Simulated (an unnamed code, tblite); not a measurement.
## Ladder of methods for the band gap of rutile MgF2

Reference value: 12.4 eV (measured, temperature not stated, not corrected to a static lattice; as tabulated in Aguado et al. (1999), arXiv:cond-mat/9901145).

```json
[
 {"level (code)": "GFN1-xTB (tblite)", "value (eV)": "1.13", "cell (Å³/atom)": "10.62"},
 {"level (code)": "LDA (unnamed code)", "value (eV)": "6.80 (direct)", "cell (Å³/atom)": "10.86"},
 {"level (code)": "BLYP (unnamed code)", "value (eV)": "7.26 (direct)", "cell (Å³/atom)": "10.86"},
 {"level (code)": "PBE (unnamed code)", "value (eV)": "___", "cell (Å³/atom)": "10.86"},
 {"level (code)": "PBE-D3(BJ) (unnamed code)", "value (eV)": "6.98", "cell (Å³/atom)": "11.13"},
 {"level (code)": "r²SCAN (unnamed code)", "value (eV)": "8.06 (direct)", "cell (Å³/atom)": "10.86"},
 {"level (code)": "HSE06 (unnamed code)", "value (eV)": "___", "cell (Å³/atom)": "10.86"},
 {"level (code)": "Hartree–Fock (unnamed code)", "value (eV)": "19.84 (direct)", "cell (Å³/atom)": "10.86"},
 {"level (code)": "G0W0@PBE (unnamed code)", "value (eV)": "___", "cell (Å³/atom)": "10.86"}
]
```

Some entries are withheld; supply them.


- PBE (unnamed code), value (eV): 7.15 (direct)
- HSE06 (unnamed code), value (eV): 9.46 (direct)
- G0W0@PBE (unnamed code), value (eV): 11.99 (direct)

Differences against the reference: GFN1-xTB -11.27 eV, LDA -5.60 eV, BLYP -5.14 eV, PBE -5.25 eV, PBE-D3(BJ) -5.42 eV, r²SCAN -4.34 eV, HSE06 -2.94 eV, Hartree–Fock +7.44 eV, G0W0@PBE -0.41 eV.

Leaving aside GFN1-xTB (doubt noted below): Closest of the ranked levels: G0W0@PBE (-0.41 eV). Among them Hartree–Fock (+7.44 eV) misses by most.

Density-functional gaps are differences of (generalised) Kohn–Sham levels of a static lattice; semilocal ones lie below quasiparticle gaps as a rule. Measured gaps hold zero-point and thermal shifts unless a correction is named.  GFN1-xTB, PBE-D3(BJ): the gap is read on the k mesh or supercell of the run alone and can be too large. GFN1-xTB: the method was fitted mainly to molecules. Values are at the measured cell (atoms relaxed with PBEsol); GFN1-xTB at the level's own relaxed cell; PBE-D3(BJ) at the level's own relaxed cell. Cutoffs and k meshes differ between the levels. The unnamed code's density-functional and Hartree–Fock values are scalar-relativistic unless marked +SOC, with PAW data made under PBE.

Differences are worked out from the printed values.
